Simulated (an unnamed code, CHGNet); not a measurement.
2H WSe2: properties by level of theory

Reference values: lattice constant a 3.282 Å (measured, 300 K, no zero-point or thermal correction; as tabulated in arXiv:1605.07067); lattice parameter c 12.96 Å (measured, 300 K, not corrected to a static lattice; as tabulated in arXiv:1605.07067).

| level (code) | lattice constant a (Å) | c axis length (Å) |
|---|---|---|
| CHGNet 0.3.0 (CHGNet) | 3.321 | 18.012 |
| PBE-D3(BJ) (unnamed code) | … | 12.786 |
| rVV10 (unnamed code) | … | 13.181 |
| r²SCAN (unnamed code) | 3.315 | … |
| r²SCAN+rVV10 (unnamed code) | 3.300 | 13.148 |

Task: Fill in the missing entries.

Result: 
- PBE-D3(BJ) (unnamed code), lattice constant a (Å): 3.279
- rVV10 (unnamed code), lattice constant a (Å): 3.352
- r²SCAN (unnamed code), c axis length (Å): 13.717

Differences from the reference values (errors of the level alone only where the reference is corrected to a static lattice):

| level | lattice constant a (%) | lattice parameter c (%) |
|---|---|---|
| CHGNet 0.3.0 | +1.19 | +39 |
| PBE-D3(BJ) | -0.09 | -1.34 |
| rVV10 | +2.13 | +1.71 |
| r²SCAN | +1.01 | +5.84 |
| r²SCAN+rVV10 | +0.55 | +1.45 |

Nearest: lattice constant a, not ranked (reference at room or unstated temperature); lattice parameter c, not ranked (reference at room or unstated temperature).

Machine-learned potentials (CHGNet 0.3.0) are trained on DFT data, which may include these solids.

Caveats: the cell comes from a level without a dispersion term, which matters for the spacing of layers, chains or molecules (r²SCAN); the layers drifted apart to about the edge of the potential's neighbour range, so the c axis shows lost binding between layers and is no equilibrium spacing (CHGNet 0.3.0). The unnamed code's density-functional and Hartree–Fock values are scalar-relativistic unless marked +SOC, with PAW data made under PBE.

Differences are worked out from the printed values.
